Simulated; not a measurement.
# BH2 (doublet): correlated methods under varied settings at distance B1–H2 = 4.139 Å, part 2 of 2

Gaussian basis; the settings change from run to run.

### Step 9. BCCD on UHF/aug-cc-pVDZ

The input, in.yaml:

```yaml
crystal:
  periodic: [false, false, false]
  atoms:
    - {symbol: B, position_ang: [0.000000, -0.178993, 0.209418]}
    - {symbol: H, position_ang: [0.000000, 1.589767, -3.532615]}
    - {symbol: H, position_ang: [0.000000, 0.330080, 1.286426]}
basis:
  gaussian: {orbitals: aug-cc-pVDZ}
magnetization: {spin_polarized: true, initial_magnetization: 1}
correlation: {method: bccd, electrons: outside_noble_gas}
```

On the command line:

```console
> dft run in.yaml --threads 1 --pin off --events-out ev --progress --plain --max-ram 2393MiB
```

Log:

```text
Functional definition: HF
  name "HF"
  cite "Fock, Z. Phys. 61, 126 (1930) doi:10.1007/BF01340294"
  parent pbe
  exchange = exact_x
  correlation = 0
398 factors; integrals over basis functions are off by at most 5.5e-4 eV
mean field evaluation 1: about -695.0875 eV, gradient 8.5e0 eV
mean field evaluation 2: about -695.0870 eV, gradient 8.5e0 eV
mean field evaluation 4: about -697.2421 eV, gradient 1.4e0 eV
mean field evaluation 8: about -697.2954 eV, gradient 1.5e-1 eV
mean field evaluation 16: about -697.4698 eV, gradient 2.4e-2 eV
mean field evaluation 32: about -697.2917 eV, gradient 8.3e-3 eV
mean field evaluation 64: about -697.2641 eV, gradient 2.1e0 eV
mean field evaluation 96: about -697.4697 eV, gradient 3.9e-3 eV
mean field evaluation 128: about -678.3027 eV, gradient 2.0e1 eV
mean field evaluation 160: about -697.4697 eV, gradient 2.1e-2 eV
mean field evaluation 192: about -697.4698 eV, gradient 1.3e-2 eV
mean field evaluation 224: about -697.4673 eV, gradient 3.9e-2 eV
mean field evaluation 256: about -694.4207 eV, gradient 9.4e0 eV
mean field evaluation 288: about -692.2986 eV, gradient 5.9e-2 eV
mean field evaluation 320: about -690.7644 eV, gradient 4.9e-3 eV
mean field evaluation 352: about -696.9293 eV, gradient 8.0e-2 eV
mean field evaluation 384: about -697.4640 eV, gradient 5.2e-3 eV
mean field evaluation 416: about -695.8284 eV, gradient 1.2e-3 eV
mean field evaluation 448: about -697.0285 eV, gradient 2.0e0 eV
mean field evaluation 480: about -695.8253 eV, gradient 3.7e-4 eV
mean field evaluation 512: about -696.9306 eV, gradient 1.3e-1 eV
mean field evaluation 544: about -695.8244 eV, gradient 1.2e-2 eV
mean field evaluation 576: about -690.1277 eV, gradient 7.7e0 eV
mean field evaluation 608: about -690.7645 eV, gradient 7.0e-2 eV
mean field evaluation 640: about -692.2989 eV, gradient 2.1e-2 eV
mean field evaluation 672: about -695.6365 eV, gradient 2.4e0 eV
mean field evaluation 704: about -695.8244 eV, gradient 1.1e-3 eV
mean field evaluation 736: about -695.8253 eV, gradient 3.4e-5 eV
mean field evaluation 768: about -696.9293 eV, gradient 8.7e-2 eV
mean field evaluation 800: about -695.8244 eV, gradient 5.0e-3 eV
mean field evaluation 832: about -691.1222 eV, gradient 7.3e0 eV
mean field -697.46982733 eV, -25.6315433924 hartree, gradient 2.0e-6 eV, S^2 1.226549; 20 other end points of the search recorded, 0 dependent functions left out
determinant -697.46982733 eV, -25.6315433924 hartree, with singles and doubles -699.68339544 eV, -25.7128905201 hartree
determinant -697.46399000 eV, -25.6313288745 hartree, with singles and doubles -699.68241072 eV, -25.7128543321 hartree
determinant -696.93088757 eV, -25.6117377215 hartree, with singles and doubles -698.47244001 eV, -25.6683887287 hartree
determinant -696.92957403 eV, -25.6116894499 hartree, with singles and doubles -698.47028587 eV, -25.6683095656 hartree
determinant -695.82838608 eV, -25.5712215392 hartree, with singles and doubles -698.03891149 eV, -25.6524568493 hartree
determinant -695.82696520 eV, -25.5711693228 hartree, with singles and doubles -698.03849931 eV, -25.6524417021 hartree
determinant -695.82528772 eV, -25.5711076764 hartree, with singles and doubles -698.03683319 eV, -25.6523804734 hartree
determinant -695.82435396 eV, -25.5710733612 hartree, with singles and doubles -698.03574810 eV, -25.6523405969 hartree
determinant -691.03495798 eV, -25.3950663054 hartree, with singles and doubles -693.37602361 eV, -25.4810988806 hartree
determinant -697.46982733 eV, -25.6315433924 hartree, with singles and doubles -699.72137471 eV, -25.7142862323 hartree
determinant -697.46399000 eV, -25.6313288745 hartree, with singles and doubles -699.72112653 eV, -25.7142771119 hartree
1 core orbitals not correlated: weight in the atoms' cores, before any rotation towards them, 1.000 or more for the frozen orbitals, at most 0.000 for the correlated occupied ones
reference -697.46982733 eV, -25.6315433924 hartree; 3, 2 occupied and 37, 38 virtual orbitals, 398 factors
second order -1.37986500 eV of doubles, -0.00000000 eV of singles
cycle   1  -2.40900008 eV  change   -1.6e-1 eV  update   4.9e-2
cycle   2  -2.29496297 eV  change    1.1e-1 eV  update   2.2e-2
cycle   3  -2.25651374 eV  change    3.8e-2 eV  update   1.1e-2
cycle   4  -2.25149513 eV  change    5.0e-3 eV  update   5.6e-3
cycle   5  -2.25230401 eV  change   -8.1e-4 eV  update   3.9e-3
cycle   6  -2.25324592 eV  change   -9.4e-4 eV  update   3.1e-3
cycle   7  -2.25443764 eV  change   -1.2e-3 eV  update   2.2e-3
cycle   8  -2.25497353 eV  change   -5.4e-4 eV  update   1.3e-3
cycle   9  -2.25485708 eV  change    1.2e-4 eV  update   4.9e-4
cycle  10  -2.25485937 eV  change   -2.3e-6 eV  update   1.9e-4
cycle  11  -2.25485996 eV  change   -5.8e-7 eV  update   8.5e-5
cycle  12  -2.25485909 eV  change    8.6e-7 eV  update   4.1e-5
cycle  13  -2.25485534 eV  change    3.8e-6 eV  update   1.8e-5
cycle  14  -2.25485403 eV  change    1.3e-6 eV  update   8.1e-6
cycle  15  -2.25485411 eV  change   -8.4e-8 eV  update   4.5e-6
Total energy: -699.72468145 eV, -25.7144077527 hartree
```

It took 2.3 s on 1 thread of Arm Neoverse V2, shared host.

From the report: ⟨S²⟩ of the determinant 1.227 (pure doublet: 0.75); correlation -2.2549 eV; largest double amplitude 0.06.

### Step 10. CCSD on UHF/aug-cc-pVDZ

Edit in.yaml of step 9 so:

```diff
@@ -9,2 +9,4 @@
 magnetization: {spin_polarized: true, initial_magnetization: 1}
-correlation: {method: bccd, electrons: outside_noble_gas}
+correlation: {method: ccsd, electrons: valence}
+accuracy: high
+output: {forces: true}
```

Same command.

Log:

```text
Functional definition: HF
  name "HF"
  cite "Fock, Z. Phys. 61, 126 (1930) doi:10.1007/BF01340294"
  parent pbe
  exchange = exact_x
  correlation = 0
724 factors; integrals over basis functions are off by at most 3.1e-9 eV
mean field evaluation 1: about -695.0874 eV, gradient 8.5e0 eV
mean field evaluation 2: about -695.0871 eV, gradient 8.5e0 eV
mean field evaluation 4: about -697.2422 eV, gradient 1.4e0 eV
mean field evaluation 8: about -697.2954 eV, gradient 1.5e-1 eV
mean field evaluation 16: about -697.4698 eV, gradient 2.5e-2 eV
mean field evaluation 32: about -697.2917 eV, gradient 2.1e-2 eV
mean field evaluation 64: about -697.4696 eV, gradient 2.4e-2 eV
mean field evaluation 96: about -697.4690 eV, gradient 6.8e-3 eV
mean field evaluation 128: about -678.2743 eV, gradient 2.0e1 eV
mean field evaluation 160: about -696.1200 eV, gradient 6.3e0 eV
mean field evaluation 192: about -697.4691 eV, gradient 1.1e-2 eV
mean field evaluation 224: about -695.8253 eV, gradient 2.2e-2 eV
mean field evaluation 256: about -697.4698 eV, gradient 2.3e-8 eV
mean field evaluation 288: about -691.8675 eV, gradient 7.0e0 eV
mean field evaluation 320: about -693.0725 eV, gradient 7.8e0 eV
mean field evaluation 352: about -690.7752 eV, gradient 2.3e-3 eV
mean field evaluation 384: about -697.3541 eV, gradient 1.1e0 eV
mean field evaluation 416: about -695.8241 eV, gradient 3.1e-1 eV
mean field evaluation 448: about -697.4640 eV, gradient 9.5e-4 eV
mean field evaluation 480: about -695.8253 eV, gradient 4.6e-3 eV
mean field evaluation 512: about -696.9258 eV, gradient 4.0e-1 eV
mean field evaluation 544: about -695.8240 eV, gradient 1.1e-1 eV
mean field evaluation 576: about -686.6630 eV, gradient 7.2e0 eV
mean field evaluation 608: about -690.7644 eV, gradient 3.9e-2 eV
mean field evaluation 640: about -692.2989 eV, gradient 3.8e-2 eV
mean field evaluation 672: about -695.2772 eV, gradient 4.2e0 eV
mean field evaluation 704: about -695.8244 eV, gradient 5.7e-3 eV
mean field evaluation 736: about -695.8253 eV, gradient 3.0e-5 eV
mean field evaluation 768: about -696.9294 eV, gradient 9.0e-2 eV
mean field evaluation 800: about -695.8244 eV, gradient 4.6e-4 eV
mean field evaluation 832: about -694.6655 eV, gradient 5.6e0 eV
mean field -697.46982680 eV, -25.6315433727 hartree, gradient 2.3e-8 eV, S^2 1.226550; 20 other end points of the search recorded, 0 dependent functions left out
determinant -697.46982680 eV, -25.6315433727 hartree, with singles and doubles -699.68359961 eV, -25.7128980229 hartree
determinant -697.46399028 eV, -25.6313288847 hartree, with singles and doubles -699.68262199 eV, -25.7128620961 hartree
determinant -696.93088807 eV, -25.6117377399 hartree, with singles and doubles -698.47274085 eV, -25.6683997842 hartree
determinant -696.92957456 eV, -25.6116894692 hartree, with singles and doubles -698.47061152 eV, -25.6683215330 hartree
determinant -695.82838770 eV, -25.5712215987 hartree, with singles and doubles -698.03906681 eV, -25.6524625575 hartree
determinant -695.82696650 eV, -25.5711693705 hartree, with singles and doubles -698.03840486 eV, -25.6524382311 hartree
determinant -695.82528912 eV, -25.5711077277 hartree, with singles and doubles -698.03679980 eV, -25.6523792462 hartree
determinant -695.82435554 eV, -25.5710734195 hartree, with singles and doubles -698.03585771 eV, -25.6523446250 hartree
determinant -691.03495996 eV, -25.3950663783 hartree, with singles and doubles -693.37936613 eV, -25.4812217160 hartree
determinant -697.46982680 eV, -25.6315433727 hartree, with singles and doubles -699.72137208 eV, -25.7142861358 hartree
determinant -697.46399028 eV, -25.6313288847 hartree, with singles and doubles -699.72112365 eV, -25.7142770062 hartree
determinant -697.29165918 eV, -25.6249958337 hartree, with singles and doubles -699.73701551 eV, -25.7148610212 hartree
1 core orbitals not correlated: weight in the atoms' cores, before any rotation towards them, 1.000 or more for the frozen orbitals, at most 0.000 for the correlated occupied ones
reference -697.46982680 eV, -25.6315433727 hartree; 3, 2 occupied and 37, 38 virtual orbitals, 724 factors
second order -1.37986846 eV of doubles, -0.00000000 eV of singles
cycle   1  -2.25154544 eV  change   -1.6e-7 eV  update   4.8e-6
cycle   2  -2.25154536 eV  change    7.9e-8 eV  update   3.7e-6
cycle   3  -2.25154505 eV  change    3.1e-7 eV  update   2.5e-6
cycle   4  -2.25154410 eV  change    9.5e-7 eV  update   1.8e-6
cycle   5  -2.25154312 eV  change    9.8e-7 eV  update   1.4e-6
cycle   6  -2.25154181 eV  change    1.3e-6 eV  update   1.0e-6
cycle   7  -2.25154097 eV  change    8.4e-7 eV  update   6.9e-7
cycle   8  -2.25154050 eV  change    4.7e-7 eV  update   4.6e-7
cycle   9  -2.25154023 eV  change    2.7e-7 eV  update   2.6e-7
cycle  10  -2.25154020 eV  change    3.2e-8 eV  update   1.7e-7
cycle  11  -2.25154025 eV  change   -5.6e-8 eV  update   1.0e-7
cycle  12  -2.25154032 eV  change   -6.4e-8 eV  update   7.9e-8
cycle  13  -2.25154035 eV  change   -3.2e-8 eV  update   6.3e-8
cycle  14  -2.25154039 eV  change   -4.2e-8 eV  update   5.4e-8
cycle  15  -2.25154041 eV  change   -2.3e-8 eV  update   6.1e-8
cycle  16  -2.25154038 eV  change    3.9e-8 eV  update   1.3e-7
cycle  17  -2.25154037 eV  change    1.1e-8 eV  update   5.2e-8
cycle  18  -2.25154036 eV  change   7.7e-10 eV  update   2.9e-8
cycle  19  -2.25154037 eV  change   -3.5e-9 eV  update   1.9e-8
cycle  20  -2.25154037 eV  change   -1.2e-9 eV  update   1.6e-8
cycle  21  -2.25154037 eV  change   -2.9e-9 eV  update   1.5e-8
cycle  22  -2.25154038 eV  change   -5.1e-9 eV  update   1.4e-8
cycle  23  -2.25154039 eV  change   -1.5e-8 eV  update   1.3e-8
cycle  24  -2.25154042 eV  change   -3.3e-8 eV  update   1.1e-8
cycle  25  -2.25154046 eV  change   -3.9e-8 eV  update   6.9e-9
cycle  26  -2.25154047 eV  change   -1.0e-8 eV  update   2.4e-9
cycle  27  -2.25154048 eV  change   -1.1e-9 eV  update  8.1e-10
cycle  28  -2.25154048 eV  change  -2.9e-11 eV  update  3.2e-10
the calculation of the forces begins
Total energy: -699.72136727 eV, -25.7142859590 hartree
Atom 0 at     0.000000    -0.178993     0.209418 Å, force    -0.000000    -0.559416    -1.187264 eV/Å
Atom 1 at     0.000000     1.589767    -3.532615 Å, force     0.000000    -0.001061     0.002543 eV/Å
Atom 2 at     0.000000     0.330080     1.286426 Å, force     0.000000     0.560477     1.184721 eV/Å
Dipole moment:     0.000000     0.127156     0.283847 e Å
```

It took 5.5 s on 1 thread of Arm Neoverse V2, shared host.

From the report: ⟨S²⟩ of the determinant 1.227 (pure doublet: 0.75); correlation -2.2515 eV; T1 0.140; largest double amplitude 0.07.

### Step 11. All runs side by side

Where basis and cores are those of an earlier FCI/aug-cc-pVDZ run (-699.7804 eV), and the state is the same kind, the miss against it is given. † marks a result that the program doubts.

```
                                          level         correlated  functions  energy (eV)  from FCI (meV)    time
                       BCCD on ROHF/aug-cc-pVDZ  outside noble gas         41    -699.7252            55.2  0.78 s
                       BCCD on ROHF/aug-cc-pVDZ            valence         41    -699.7252            55.2  0.75 s
              MRCISD+Q(relaxed)(3,3)/def2-mTZVP  outside noble gas         25    -699.4990                  0.39 s
                          MP2 on UHF/def2-mTZVP  outside noble gas         25    -698.6872                  0.27 s
                      CCSD on ROHF/x2c-TZVPPall  outside noble gas         59    -700.2738                   1.1 s
                   MRCISD+Q(relaxed)(5,7)/6-31G            valence         13    -698.4724                   1.3 s
NEVPT2(1,6)/def2-SVP (mean of several states) †            valence         24    -692.2072                  0.21 s
                        BCCD on UHF/aug-cc-pVDZ  outside noble gas         41    -699.7247            55.7   2.3 s
                        CCSD on UHF/aug-cc-pVDZ            valence         41    -699.7214            59.0   5.5 s
```

### Step 12. Results

The summary covers parts 1 to 2.

| quantity | value |
| --- | --- |
| runs | 9 |
| quickest | NEVPT2(1,6)/def2-SVP (mean of several states) †, 0.21 s |
| slowest | CCSD on UHF/aug-cc-pVDZ, 5.5 s |

In words: Total energies in different bases, with other cores or another treatment of relativity can't be set against each other. CCSD on UHF/aug-cc-pVDZ took 26 times as long as NEVPT2(1,6)/def2-SVP (mean of several states) †; the jobs differ in more than the method. Among the correlated runs with a miss given, it spans +55 to +59 meV.
